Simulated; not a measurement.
# CH3Al (singlet): PBE, r2SCAN, PBE0, B3LYP, wB97M-V, B2PLYP, RPA-PBE over vertical spin and charge gaps, cc-pVDZ

Aim: run CH3Al (singlet) with these functionals over vertical spin and charge gaps, and hold them against the top wave-function level at the same points.

Program: an electronic-structure code, Gaussian basis. Level of theory: cc-pVDZ, all electrons in the functionals, frozen cores in the correlation of double hybrids and RPA. These are calculated values, not measurements.

Plan: PBE, r2SCAN, PBE0, B3LYP, wB97M-V, B2PLYP, RPA-PBE, at charge 0, singlet; charge 0, triplet; charge 1, doublet.

10 further runs of the same task are left out: 6 for a known fault of the program, 4 set aside as unsound or not needed.

## (1) The geometry

The geometry is a PBE0/def2-TZVP stationary point (not a proven minimum).

5 atoms, charge 0, spin multiplicity 1.

Atoms are counted from 1 here; the program's logs count them from 0.

Bond lengths: Al1–C2 1.988 Å, C2–H3 1.098 Å, C2–H4 1.098 Å, C2–H5 1.098 Å. Angles: Al1–C2–H3 111.8°, Al1–C2–H4 111.8°, Al1–C2–H5 111.8°, H3–C2–H4 107.0°, H3–C2–H5 107.0°, H4–C2–H5 107.0°.

No dispersion term is added; wB97M-V holds VV10 nonlocal correlation. B3LYP takes the VWN-RPA correlation.

The geometry shown and the zero of energy belong to the point charge 0, singlet. The yardstick, UCCSDT(Q), and other wave-function levels (R restricted, U unrestricted, valence and pair active spaces) come from earlier runs.

## (2) PBE, charge 0, singlet

in.yaml

```yaml
crystal:
  periodic: [false, false, false]
  atoms:
    - {symbol: Al, position_ang: [-0.740755, 0.006434, 0.005001]}
    - {symbol: C, position_ang: [1.247385, -0.010835, -0.008422]}
    - {symbol: H, position_ang: [1.646285, -1.033829, -0.006127]}
    - {symbol: H, position_ang: [1.665515, 0.499669, 0.869187]}
    - {symbol: H, position_ang: [1.653518, 0.491031, -0.896583]}
basis:
  gaussian: {orbitals: cc-pVDZ}
magnetization: {spin_polarized: true, initial_magnetization: 0}
hamiltonian: {xc: {name: PBE}}
output: {orbitals: {seedname: orbitals}}
```

The run is started by

```bash
$ dft run in.yaml --threads 1 --pin off --events-out ev --progress --plain --max-ram 2816MiB --backend cpu
```

Output:

```text
Functional definition: PBE
  name "PBE"
  cite "Perdew, Burke & Ernzerhof, Phys. Rev. Lett. 77, 3865 (1996) doi:10.1103/PhysRevLett.77.3865"
  parent pbe
  parameter kappa = 0.804
  parameter beta = 0.06672455060314922
  exchange = pbe_x(kappa = kappa, mu = beta*pi^2/3)
  correlation = pbe_c(beta = beta)
607 factors; their error is unknown
mean field evaluation 1: about -7667.9008 eV, gradient 4.1e1 eV
mean field evaluation 2: about -7630.8108 eV, gradient 6.7e1 eV
mean field evaluation 4: about -7676.3315 eV, gradient 3.2e0 eV
mean field evaluation 8: about -7676.4515 eV, gradient 4.2e-2 eV
mean field evaluation 16: about -7676.4250 eV, gradient 2.5e-5 eV
mean field -7676.42501732 eV, -282.1034161188 hartree, gradient 2.5e-5 eV, S^2 0.000000; 1 other end points of the search recorded, 0 dependent functions left out
reference -7676.42504607 eV, -282.1034171754 hartree; 11, 11 occupied and 36, 36 virtual orbitals, 607 factors
Total energy: -7676.42504607 eV, -282.1034171754 hartree
```

Run time: 0.82 s. Hardware: 1 thread of AMD EPYC 7R13, shared host.

From the report: ⟨S²⟩ of the determinant 0.000 (pure singlet: 0.00).

## (3) PBE, charge 0, triplet

in.yaml, as its differences from that of step 2:

```diff
@@ -10,3 +10,3 @@
   gaussian: {orbitals: cc-pVDZ}
-magnetization: {spin_polarized: true, initial_magnetization: 0}
+magnetization: {spin_polarized: true, initial_magnetization: 2}
 hamiltonian: {xc: {name: PBE}}
```

Launched as before.

Output:

```text
Functional definition: PBE
  name "PBE"
  cite "Perdew, Burke & Ernzerhof, Phys. Rev. Lett. 77, 3865 (1996) doi:10.1103/PhysRevLett.77.3865"
  parent pbe
  parameter kappa = 0.804
  parameter beta = 0.06672455060314922
  exchange = pbe_x(kappa = kappa, mu = beta*pi^2/3)
  correlation = pbe_c(beta = beta)
607 factors; their error is unknown
mean field evaluation 1: about -7665.9465 eV, gradient 4.0e1 eV
mean field evaluation 2: about -7632.3608 eV, gradient 6.6e1 eV
mean field evaluation 4: about -7674.4179 eV, gradient 3.8e0 eV
mean field evaluation 8: about -7674.5915 eV, gradient 3.4e-2 eV
mean field evaluation 16: about -7674.5651 eV, gradient 8.7e-6 eV
mean field evaluation 32: about -7674.5650 eV, gradient 1.5e-2 eV
mean field -7674.56511782 eV, -282.0350660727 hartree, gradient 9.7e-6 eV, S^2 2.001515; 4 other end points of the search recorded, 0 dependent functions left out
reference -7674.56515302 eV, -282.0350673664 hartree; 12, 10 occupied and 35, 37 virtual orbitals, 607 factors
Total energy: -7674.56515302 eV, -282.0350673664 hartree
```

Run time: 6.5 s. Hardware: 1 thread of AMD EPYC 7R13, shared host.

From the report: ⟨S²⟩ of the determinant 2.002 (pure triplet: 2.00).

From charge 0, singlet: +42.9 kcal/mol.

## (4) PBE, charge 1, doublet

in.yaml, as its differences from that of step 3:

```diff
@@ -10,3 +10,4 @@
   gaussian: {orbitals: cc-pVDZ}
-magnetization: {spin_polarized: true, initial_magnetization: 2}
+total_charge: 1
+magnetization: {spin_polarized: true, initial_magnetization: 1}
 hamiltonian: {xc: {name: PBE}}
```

The command is unchanged.

Output:

```text
Functional definition: PBE
  name "PBE"
  cite "Perdew, Burke & Ernzerhof, Phys. Rev. Lett. 77, 3865 (1996) doi:10.1103/PhysRevLett.77.3865"
  parent pbe
  parameter kappa = 0.804
  parameter beta = 0.06672455060314922
  exchange = pbe_x(kappa = kappa, mu = beta*pi^2/3)
  correlation = pbe_c(beta = beta)
607 factors; their error is unknown
mean field evaluation 1: about -7647.9627 eV, gradient 6.1e1 eV
mean field evaluation 2: about -7510.1002 eV, gradient 1.1e2 eV
mean field evaluation 4: about -7668.0531 eV, gradient 9.3e0 eV
mean field evaluation 8: about -7668.8057 eV, gradient 1.0e-1 eV
mean field evaluation 16: about -7668.8058 eV, gradient 4.5e-5 eV
mean field -7668.80577820 eV, -281.8234142457 hartree, gradient 4.5e-5 eV, S^2 0.753645; 0 other end points of the search recorded, 0 dependent functions left out
reference -7668.80581162 eV, -281.8234154739 hartree; 11, 10 occupied and 36, 37 virtual orbitals, 607 factors
Total energy: -7668.80581162 eV, -281.8234154739 hartree
```

Wall time 0.74 s (1 thread of AMD EPYC 7R13, shared host).

From the report: ⟨S²⟩ of the determinant 0.754 (pure doublet: 0.75).

From charge 0, singlet: +175.7 kcal/mol.

## (5) r2SCAN, charge 0, singlet

in.yaml, as its differences from that of step 4:

```diff
@@ -10,5 +10,4 @@
   gaussian: {orbitals: cc-pVDZ}
-total_charge: 1
-magnetization: {spin_polarized: true, initial_magnetization: 1}
-hamiltonian: {xc: {name: PBE}}
-output: {orbitals: {seedname: orbitals}}
+magnetization: {spin_polarized: true, initial_magnetization: 0}
+hamiltonian: {xc: {name: r2SCAN}}
+output: {forces: true}
```

Same command.

Output, cut to the lines that bear on the results:

```text
Functional definition: r2SCAN
  name "r2SCAN"
  cite "Furness, Kaplan, Ning, Perdew & Sun, J. Phys. Chem. Lett. 11, 8208 (2020) doi:10.1021/acs.jpclett.0c02405"
  cite "Furness, Kaplan, Ning, Perdew & Sun, J. Phys. Chem. Lett. 11, 9248 (2020) doi:10.1021/acs.jpclett.0c03077"
  parent r2scan
[...]
607 factors; their error is unknown
[...]
mean field -7680.20982567 eV, -282.2425052603 hartree, gradient 9.2e-7 eV, S^2 0.000000; 2 other end points of the search recorded, 0 dependent functions left out
[...]
reference -7680.20983651 eV, -282.2425056584 hartree; 11, 11 occupied and 36, 36 virtual orbitals, 607 factors
Total energy: -7680.20983651 eV, -282.2425056584 hartree
Atom 0 at    -0.740755     0.006434     0.005001 Å, force    -0.219841     0.001877     0.001484 eV/Å
Atom 1 at     1.247385    -0.010835    -0.008422 Å, force    -0.217528     0.001945     0.001468 eV/Å
Atom 2 at     1.646285    -1.033829    -0.006127 Å, force     0.143183    -0.298457     0.000487 eV/Å
Atom 3 at     1.665515     0.499669     0.869187 Å, force     0.148842     0.148576     0.255664 eV/Å
Atom 4 at     1.653518     0.491031    -0.896583 Å, force     0.145344     0.146058    -0.259104 eV/Å
Dipole moment:     0.215872    -0.001873    -0.001457 e Å
```

Wall time 2.2 s (1 thread of AMD EPYC 7R13, shared host).

From the report: ⟨S²⟩ of the determinant 0.000 (pure singlet: 0.00).

## (6) r2SCAN, charge 0, triplet

in.yaml, as its differences from that of step 5:

```diff
@@ -10,3 +10,3 @@
   gaussian: {orbitals: cc-pVDZ}
-magnetization: {spin_polarized: true, initial_magnetization: 0}
+magnetization: {spin_polarized: true, initial_magnetization: 2}
 hamiltonian: {xc: {name: r2SCAN}}
```

Same command.

Output, cut to the lines that bear on the results:

```text
Functional definition: r2SCAN
  name "r2SCAN"
  cite "Furness, Kaplan, Ning, Perdew & Sun, J. Phys. Chem. Lett. 11, 8208 (2020) doi:10.1021/acs.jpclett.0c02405"
  cite "Furness, Kaplan, Ning, Perdew & Sun, J. Phys. Chem. Lett. 11, 9248 (2020) doi:10.1021/acs.jpclett.0c03077"
  parent r2scan
[...]
607 factors; their error is unknown
[...]
mean field -7678.51501913 eV, -282.1802222687 hartree, gradient 1.4e-6 eV, S^2 2.003560; 7 other end points of the search recorded, 0 dependent functions left out
[...]
reference -7678.51503184 eV, -282.1802227358 hartree; 12, 10 occupied and 35, 37 virtual orbitals, 607 factors
WARN: the results are in doubt because the forces break the atoms' symmetry
Total energy: -7678.51503184 eV, -282.1802227358 hartree
Atom 0 at    -0.740755     0.006434     0.005001 Å, force    -0.249546    -0.082869    -0.013058 eV/Å
Atom 1 at     1.247385    -0.010835    -0.008422 Å, force     0.572923     0.310725     0.050400 eV/Å
Atom 2 at     1.646285    -1.033829    -0.006127 Å, force    -0.158528    -0.271032    -0.016132 eV/Å
Atom 3 at     1.665515     0.499669     0.869187 Å, force    -0.073204     0.026920     0.210546 eV/Å
Atom 4 at     1.653518     0.491031    -0.896583 Å, force    -0.091645     0.016257    -0.231755 eV/Å
Dipole moment:     0.126942     0.007305     0.000923 e Å
In doubt: the forces break the atoms' symmetry
```

Run time: 25 s. Hardware: 1 thread of AMD EPYC 7R13, shared host.

From the report: ⟨S²⟩ of the determinant 2.004 (pure triplet: 2.00). The program marks this result as in doubt; its last lines say why.

From charge 0, singlet: +39.1 kcal/mol.

## (7) r2SCAN, charge 1, doublet

in.yaml, as its differences from that of step 6:

```diff
@@ -10,3 +10,4 @@
   gaussian: {orbitals: cc-pVDZ}
-magnetization: {spin_polarized: true, initial_magnetization: 2}
+total_charge: 1
+magnetization: {spin_polarized: true, initial_magnetization: 1}
 hamiltonian: {xc: {name: r2SCAN}}
```

Launched as before.

Output, cut to the lines that bear on the results:

```text
Functional definition: r2SCAN
  name "r2SCAN"
  cite "Furness, Kaplan, Ning, Perdew & Sun, J. Phys. Chem. Lett. 11, 8208 (2020) doi:10.1021/acs.jpclett.0c02405"
  cite "Furness, Kaplan, Ning, Perdew & Sun, J. Phys. Chem. Lett. 11, 9248 (2020) doi:10.1021/acs.jpclett.0c03077"
  parent r2scan
[...]
607 factors; their error is unknown
[...]
mean field -7672.65657381 eV, -281.9649283741 hartree, gradient 8.5e-5 eV, S^2 0.759347; 0 other end points of the search recorded, 0 dependent functions left out
[...]
reference -7672.65658604 eV, -281.9649288234 hartree; 11, 10 occupied and 36, 37 virtual orbitals, 607 factors
Total energy: -7672.65658604 eV, -281.9649288234 hartree
Atom 0 at    -0.740755     0.006434     0.005001 Å, force     0.335265    -0.002942    -0.002263 eV/Å
Atom 1 at     1.247385    -0.010835    -0.008422 Å, force     0.482702    -0.004179    -0.003259 eV/Å
Atom 2 at     1.646285    -1.033829    -0.006127 Å, force    -0.275921    -0.369938     0.003684 eV/Å
Atom 3 at     1.665515     0.499669     0.869187 Å, force    -0.268832     0.190107     0.323384 eV/Å
Atom 4 at     1.653518     0.491031    -0.896583 Å, force    -0.273214     0.186952    -0.321546 eV/Å
Dipole moment:    -0.460276     0.004002     0.003108 e Å
```

Wall time 2 s (1 thread of AMD EPYC 7R13, shared host).

From the report: ⟨S²⟩ of the determinant 0.759 (pure doublet: 0.75).

From charge 0, singlet: +174.2 kcal/mol.

## (8) PBE0, charge 0, singlet

in.yaml, as its differences from that of step 7:

```diff
@@ -10,5 +10,4 @@
   gaussian: {orbitals: cc-pVDZ}
-total_charge: 1
-magnetization: {spin_polarized: true, initial_magnetization: 1}
-hamiltonian: {xc: {name: r2SCAN}}
-output: {forces: true}
+magnetization: {spin_polarized: true, initial_magnetization: 0}
+hamiltonian: {xc: {name: PBE0}}
+output: {forces: true, orbitals: {seedname: orbitals}}
```

Same command.

Output, cut to the lines that bear on the results:

```text
Functional definition: PBE0
  name "PBE0"
  cite "Adamo & Barone, J. Chem. Phys. 110, 6158 (1999) doi:10.1063/1.478522"
  cite "Perdew, Burke & Ernzerhof, Phys. Rev. Lett. 77, 3865 (1996) doi:10.1103/PhysRevLett.77.3865"
  parent pbe
[...]
444 factors; integrals over basis functions are off by at most 9.7e-4 eV
[...]
mean field -7677.33280153 eV, -282.1367765731 hartree, gradient 1.5e-5 eV, S^2 0.000000; 1 other end points of the search recorded, 0 dependent functions left out
[...]
reference -7677.33282325 eV, -282.1367773714 hartree; 11, 11 occupied and 36, 36 virtual orbitals, 444 factors
Total energy: -7677.33282325 eV, -282.1367773714 hartree
Atom 0 at    -0.740755     0.006434     0.005001 Å, force    -0.253282     0.002206     0.001710 eV/Å
Atom 1 at     1.247385    -0.010835    -0.008422 Å, force    -0.099371     0.000862     0.000671 eV/Å
Atom 2 at     1.646285    -1.033829    -0.006127 Å, force     0.115087    -0.286785     0.000621 eV/Å
Atom 3 at     1.665515     0.499669     0.869187 Å, force     0.120464     0.143069     0.245972 eV/Å
Atom 4 at     1.653518     0.491031    -0.896583 Å, force     0.117102     0.140648    -0.248974 eV/Å
Dipole moment:     0.200653    -0.001743    -0.001355 e Å
```

Run time: 1.1 s. Hardware: 1 thread of AMD EPYC 7R13, shared host.

From the report: ⟨S²⟩ of the determinant 0.000 (pure singlet: 0.00).

The fields below are evaluated on a grid from the run's orbitals.

Frontier orbitals at PBE0/cc-pVDZ (alpha spin), with the share of their density that lies nearest to each atom:

```csv
orbital,energy (eV),lies on
HOMO,-5.51,Al1 71 %; C2 20 %
LUMO,-1.33,Al1 85 %; H3 7 %
```

ELF in a plane through or near 2 of the atoms.

Ten even steps from '0' (0.00) to '9' (1.00):
```
0000000000000000000000000000
0000000000000000000000000000
0000000000000000000000000000
0000000000000000000123321000
0000000001455300001478987400
0000000003787610002589999830
0000000014899842223589999973
0000000014899865531258999985
0000000012677678832421999997
0000000002564149826871799998
0000000002563049827871799998
0000000012677678832421999997
0000000014899865531258999985
0000000014899842223589999973
0000000003787610002589999730
0000000001455300001479987400
0000000000000000000123321000
0000000000000000000000000000
0000000000000000000000000000
0000000000000000000000000000
```
The map spans 8.9 Å across and 7.0 Å up, centred on the molecule. Atoms in the plane (x, y in Å): Al1 (1.8, 0.0), C2 (-0.2, 0.0).

log10 of the density (e/Å³) in the same plane.

Values, 10 rows by 14 columns:
```
-4.0 -4.0 -4.0 -4.0 -4.0 -4.0 -4.0 -4.0 -4.0 -3.9 -3.8 -3.8 -4.0 -4.0
-4.0 -4.0 -4.0 -4.0 -3.9 -3.3 -3.1 -3.2 -3.2 -2.9 -2.8 -2.8 -3.0 -3.5
-4.0 -4.0 -4.0 -3.6 -2.8 -2.0 -1.8 -2.0 -2.2 -2.0 -1.9 -2.0 -2.3 -2.8
-4.0 -4.0 -4.0 -2.9 -2.0 -1.0 -0.6 -0.9 -1.2 -1.2 -1.0 -1.2 -1.6 -2.2
-4.0 -4.0 -4.0 -2.6 -1.7 -0.5  0.1  0.0 -0.4  0.0  0.0 -0.7 -1.2 -1.9
-4.0 -4.0 -3.9 -2.5 -1.7 -0.5  0.3  0.3 -0.2  1.0  1.0 -0.6 -1.1 -1.9
-4.0 -4.0 -4.0 -2.7 -1.8 -0.7 -0.2 -0.5 -0.8 -0.9 -0.8 -1.0 -1.4 -2.1
-4.0 -4.0 -4.0 -3.3 -2.4 -1.5 -1.3 -1.5 -1.7 -1.6 -1.5 -1.6 -2.0 -2.5
-4.0 -4.0 -4.0 -4.0 -3.4 -2.8 -2.6 -2.7 -2.7 -2.5 -2.4 -2.5 -2.7 -3.1
-4.0 -4.0 -4.0 -4.0 -4.0 -4.0 -3.9 -3.9 -3.8 -3.5 -3.4 -3.4 -3.5 -3.9
```
The map spans 8.9 Å across and 7.0 Å up, centred on the molecule. Atoms in the plane (x, y in Å): Al1 (1.8, 0.0), C2 (-0.2, 0.0).

On the surface of density 0.002 e/bohr³ the electrostatic potential runs from -0.89 to 1.56 V.

## (9) PBE0, charge 0, triplet

in.yaml, as its differences from that of step 8:

```diff
@@ -10,3 +10,3 @@
   gaussian: {orbitals: cc-pVDZ}
-magnetization: {spin_polarized: true, initial_magnetization: 0}
+magnetization: {spin_polarized: true, initial_magnetization: 2}
 hamiltonian: {xc: {name: PBE0}}
```

Same command.

Output, cut to the lines that bear on the results:

```text
Functional definition: PBE0
  name "PBE0"
  cite "Adamo & Barone, J. Chem. Phys. 110, 6158 (1999) doi:10.1063/1.478522"
  cite "Perdew, Burke & Ernzerhof, Phys. Rev. Lett. 77, 3865 (1996) doi:10.1103/PhysRevLett.77.3865"
  parent pbe
[...]
444 factors; integrals over basis functions are off by at most 9.7e-4 eV
[...]
mean field -7675.49325924 eV, -282.0691746408 hartree, gradient 1.9e-10 eV, S^2 2.002757; 4 other end points of the search recorded, 0 dependent functions left out
[...]
reference -7675.49328594 eV, -282.0691756219 hartree; 12, 10 occupied and 35, 37 virtual orbitals, 444 factors
Total energy: -7675.49328594 eV, -282.0691756219 hartree
Atom 0 at    -0.740755     0.006434     0.005001 Å, force    -0.240474    -0.080410     0.002027 eV/Å
Atom 1 at     1.247385    -0.010835    -0.008422 Å, force     0.687487     0.305236    -0.006164 eV/Å
Atom 2 at     1.646285    -1.033829    -0.006127 Å, force    -0.196950    -0.267578     0.002647 eV/Å
Atom 3 at     1.665515     0.499669     0.869187 Å, force    -0.123580     0.022421     0.214314 eV/Å
Atom 4 at     1.653518     0.491031    -0.896583 Å, force    -0.126482     0.020331    -0.212824 eV/Å
Dipole moment:     0.137720     0.008264    -0.000976 e Å
```

Wall time 8.5 s (1 thread of AMD EPYC 7R13, shared host).

From the report: ⟨S²⟩ of the determinant 2.003 (pure triplet: 2.00).

From charge 0, singlet: +42.4 kcal/mol.

## (10) PBE0, charge 1, doublet

in.yaml, as its differences from that of step 9:

```diff
@@ -10,3 +10,4 @@
   gaussian: {orbitals: cc-pVDZ}
-magnetization: {spin_polarized: true, initial_magnetization: 2}
+total_charge: 1
+magnetization: {spin_polarized: true, initial_magnetization: 1}
 hamiltonian: {xc: {name: PBE0}}
```

The command is unchanged.

Output, cut to the lines that bear on the results:

```text
Functional definition: PBE0
  name "PBE0"
  cite "Adamo & Barone, J. Chem. Phys. 110, 6158 (1999) doi:10.1063/1.478522"
  cite "Perdew, Burke & Ernzerhof, Phys. Rev. Lett. 77, 3865 (1996) doi:10.1103/PhysRevLett.77.3865"
  parent pbe
[...]
444 factors; integrals over basis functions are off by at most 9.7e-4 eV
[...]
mean field -7669.68881702 eV, -281.8558653237 hartree, gradient 4.9e-5 eV, S^2 0.757564; 0 other end points of the search recorded, 0 dependent functions left out
[...]
reference -7669.68884168 eV, -281.8558662299 hartree; 11, 10 occupied and 36, 37 virtual orbitals, 444 factors
Total energy: -7669.68884168 eV, -281.8558662299 hartree
Atom 0 at    -0.740755     0.006434     0.005001 Å, force     0.274902    -0.002385    -0.001856 eV/Å
Atom 1 at     1.247385    -0.010835    -0.008422 Å, force     0.661467    -0.005747    -0.004466 eV/Å
Atom 2 at     1.646285    -1.033829    -0.006127 Å, force    -0.315363    -0.372204     0.003963 eV/Å
Atom 3 at     1.665515     0.499669     0.869187 Å, force    -0.308297     0.191756     0.325866 eV/Å
Atom 4 at     1.653518     0.491031    -0.896583 Å, force    -0.312709     0.188579    -0.323507 eV/Å
Dipole moment:    -0.449691     0.003908     0.003036 e Å
```

Run time: 1.1 s. Hardware: 1 thread of AMD EPYC 7R13, shared host.

From the report: ⟨S²⟩ of the determinant 0.758 (pure doublet: 0.75).

From charge 0, singlet: +176.3 kcal/mol.

## (11) B3LYP, charge 0, singlet

in.yaml, as its differences from that of step 10:

```diff
@@ -10,5 +10,3 @@
   gaussian: {orbitals: cc-pVDZ}
-total_charge: 1
-magnetization: {spin_polarized: true, initial_magnetization: 1}
-hamiltonian: {xc: {name: PBE0}}
-output: {forces: true, orbitals: {seedname: orbitals}}
+magnetization: {spin_polarized: true, initial_magnetization: 0}
+hamiltonian: {xc: {name: B3LYP}}
```

The command is unchanged.

Output, cut to the lines that bear on the results:

```text
Functional definition: B3LYP
  name "B3LYP"
  cite "Stephens, Devlin, Chabalowski & Frisch, J. Phys. Chem. 98, 11623 (1994) doi:10.1021/j100096a001"
  cite "Becke, Phys. Rev. A 38, 3098 (1988) doi:10.1103/PhysRevA.38.3098"
  cite "Lee, Yang & Parr, Phys. Rev. B 37, 785 (1988) doi:10.1103/PhysRevB.37.785"
  cite "Vosko, Wilk & Nusair, Can. J. Phys. 58, 1200 (1980) doi:10.1139/p80-159"
[...]
444 factors; integrals over basis functions are off by at most 9.7e-4 eV
[...]
mean field -7682.52598002 eV, -282.3276223627 hartree, gradient 1.5e-5 eV, S^2 0.000000; 1 other end points of the search recorded, 0 dependent functions left out
reference -7682.52616690 eV, -282.3276292304 hartree; 11, 11 occupied and 36, 36 virtual orbitals, 444 factors
Total energy: -7682.52616690 eV, -282.3276292304 hartree
```

Run time: 0.97 s. Hardware: 1 thread of AMD EPYC 7R13, shared host.

From the report: ⟨S²⟩ of the determinant 0.000 (pure singlet: 0.00).

## (12) B3LYP, charge 0, triplet

in.yaml, as its differences from that of step 11:

```diff
@@ -10,3 +10,3 @@
   gaussian: {orbitals: cc-pVDZ}
-magnetization: {spin_polarized: true, initial_magnetization: 0}
+magnetization: {spin_polarized: true, initial_magnetization: 2}
 hamiltonian: {xc: {name: B3LYP}}
```

Launched as before.

Output, cut to the lines that bear on the results:

```text
Functional definition: B3LYP
  name "B3LYP"
  cite "Stephens, Devlin, Chabalowski & Frisch, J. Phys. Chem. 98, 11623 (1994) doi:10.1021/j100096a001"
  cite "Becke, Phys. Rev. A 38, 3098 (1988) doi:10.1103/PhysRevA.38.3098"
  cite "Lee, Yang & Parr, Phys. Rev. B 37, 785 (1988) doi:10.1103/PhysRevB.37.785"
  cite "Vosko, Wilk & Nusair, Can. J. Phys. 58, 1200 (1980) doi:10.1139/p80-159"
[...]
444 factors; integrals over basis functions are off by at most 9.7e-4 eV
[...]
mean field -7680.48248132 eV, -282.2525251705 hartree, gradient 3.6e-6 eV, S^2 2.002802; 4 other end points of the search recorded, 0 dependent functions left out
reference -7680.48267917 eV, -282.2525324415 hartree; 12, 10 occupied and 35, 37 virtual orbitals, 444 factors
Total energy: -7680.48267917 eV, -282.2525324415 hartree
```

Wall time 7.5 s (1 thread of AMD EPYC 7R13, shared host).

From the report: ⟨S²⟩ of the determinant 2.003 (pure triplet: 2.00).

From charge 0, singlet: +47.1 kcal/mol.

(Part 1 of 2 ends here.)
